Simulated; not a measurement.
Species: NaCl, charge 0, singlet. NaCl (SMILES [Na][Cl]).
B3LYP-D3(BJ)/def2-TZVP minimum from the program:
```xyz
2

Na     0.0000     0.0000    -1.4348
Cl     0.0000     0.0000     0.9284
```

Wanted: enthalpy of formation at 298 K (by atomisation, with harmonic B3LYP-D3(BJ) thermal terms and the atoms' measured values of the G2/97 table; no spin-orbit terms), in kcal/mol. Open shells are spin-unrestricted; no spin-orbit coupling. Cores are frozen in correlated methods. No relativity. CBS(X,Y): correlation extrapolated as X^-3, Hartree-Fock from the larger set. A bracket is a step between two methods taken in the basis named. Full CI freezes restricted core orbitals, also for open shells; the composite that ends in it estimates full CI at the basis-set limit. For partners of very few electrons the exact lower level stands in for a higher one.

Measured: -43.6 kcal/mol, -182.4 kJ/mol (G2/97 table in ASE (Curtiss et al.)); atomic spin-orbit terms, which the calculations lack, would raise the computed values.

Q: How far off this value is PBE/def2-TZVPD, in which direction, and which of these levels come nearer: r2SCAN/def2-TZVPD, PBE0/def2-TZVPD, wB97M-V/def2-TZVPD, CCSD(T)/CBS(def2-TZVPP,def2-QZVPP)?

A: PBE gives -39.9 kcal/mol, 3.7 kcal/mol above it. Errors of the others: r2SCAN/def2-TZVPD 0.8; PBE0/def2-TZVPD 4.4; wB97M-V/def2-TZVPD -0.2; CCSD(T)/CBS(def2-TZVPP,def2-QZVPP) -1.8; CCSD(T)/CBS(def2-TZVPP,def2-QZVPP) + [CCSDT(Q) - CCSD(T)]/def2-QZVPP + [FCI - CCSDT(Q)]/def2-SVP -1.7 kcal/mol. Nearer than PBE: r2SCAN/def2-TZVPD, wB97M-V/def2-TZVPD, CCSD(T)/CBS(def2-TZVPP,def2-QZVPP), CCSD(T)/CBS(def2-TZVPP,def2-QZVPP) + [CCSDT(Q) - CCSD(T)]/def2-QZVPP + [FCI - CCSDT(Q)]/def2-SVP.
